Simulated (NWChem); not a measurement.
# HNO (nitroxyl): B3LYP/6-31G(d) (spherical functions)

Wanted: energy and gradient of HNO (nitroxyl). 

Program for the calculation: NWChem 7.3.0.

3 further runs of the same task are left out: 3 set aside as unsound or not needed. Runs told in other sessions of the task aren't counted.

**The experiment to reproduce.**

From NIST CCCBDB, for the gas: dipole moment 1.67 D.

How close the calculation comes is told below.

**1. The system as given**

The species is HNO (3 atoms), meant as a singlet with charge 0. As SMILES, `N=O`. Geometry: relaxed at PBE0-D4/def2-TZVP.

Bond lengths: N1–O2 1.190 Å, N1–H3 1.063 Å. Angles: O2–N1–H3 108.9°.

**2. Energy and gradient at B3LYP/6-31G(d) (spherical functions)**

File test.nw:

```
start test
title "HNO gradient"
memory 2200 mb
geometry noautosym nocenter noautoz
N     -0.283700     0.312790    -0.117160
O      0.755300     0.397200     0.456500
H     -0.471600    -0.709980    -0.339350
end
basis "ao basis" spherical bse
N library 6-31G*
O library 6-31G*
H library 6-31G*
end
dft
xc b3lyp
grid xfine
convergence energy 1e-08
iterations 100
mulliken
end
task dft gradient
```

On the command line:

```sh
$ nwchem test.nw > test.out
```

The log of the run:

```text
[...]
          Wavefunction type:  closed shell.
          No. of atoms     :     3
          No. of electrons :    16
[...]
          Charge           :     0
          Spin multiplicity:     1
[...]
          AO basis - number of functions:    30
[...]
              XC Information
              --------------
                         B3LYP Method XC Potential
                     Hartree-Fock (Exact) Exchange  0.200
                        Slater Exchange Functional  0.800 local
                    Becke 1988 Exchange Functional  0.720 non-local
              Lee-Yang-Parr Correlation Functional  0.810
                  VWN I RPA Correlation Functional  0.190 local
[...]
 d= 0,ls=0.0,diis     1   -130.4079675146 -1.61D+02  2.92D-02  5.23D-01     0.2
[...]
 d= 0,ls=0.0,diis    10   -130.4645162035 -1.52D-10  1.37D-07  5.39D-11     1.6
         Total DFT energy =     -130.464516203511
      One electron energy =     -238.575609761295
           Coulomb energy =       93.186490828498
    Exchange-Corr. energy =      -15.772591204408
 Nuclear repulsion energy =       30.697193933695
[...]
      Total Density - Mulliken Population Analysis
     ---------------------------------------------
    Atom       Charge   Shell Charges
 -----------   ------   -------------------------------------------------------
    1 N    7     7.06   2.00  0.88  2.26  0.86  0.99  0.08
    2 O    8     8.21   2.00  0.95  2.82  0.95  1.46  0.04
    3 H    1     0.73   0.52  0.20
[...]
  wavefunction    = closed shell
                         DFT ENERGY GRADIENTS
    atom               coordinates                        gradient
                 x          y          z           x          y          z
   1 N      -0.536115   0.591087  -0.221400    0.024500  -0.003937   0.012830
   2 O       1.427310   0.750599   0.862660   -0.025554  -0.002033  -0.014104
   3 H      -0.891195  -1.341668  -0.641279    0.001053   0.005970   0.001273
[...]
```

Wall time 2.4 s (1 thread of AMD EPYC 9B45 (Zen 5), shared host); peak memory 0.12 GiB.

**3. Results**

Level: B3LYP/6-31G* (spherical functions).

```
                quantity          value
            total energy  -130.46452 Eh
           dipole moment         1.62 D
             HOMO energy       -6.48 eV
             LUMO energy       -2.69 eV
           HOMO–LUMO gap        3.78 eV
largest force on an atom     1.505 eV/Å
```

Mulliken charges run from -0.21 on O2 to +0.27 on H3. The largest force is 1.50 eV/Å: the shape isn't a stationary point for this species at this level. Experiment gives 1.67 D for the dipole moment (NIST CCCBDB), so the computed value is 0.05 D (3.0 %) too low.
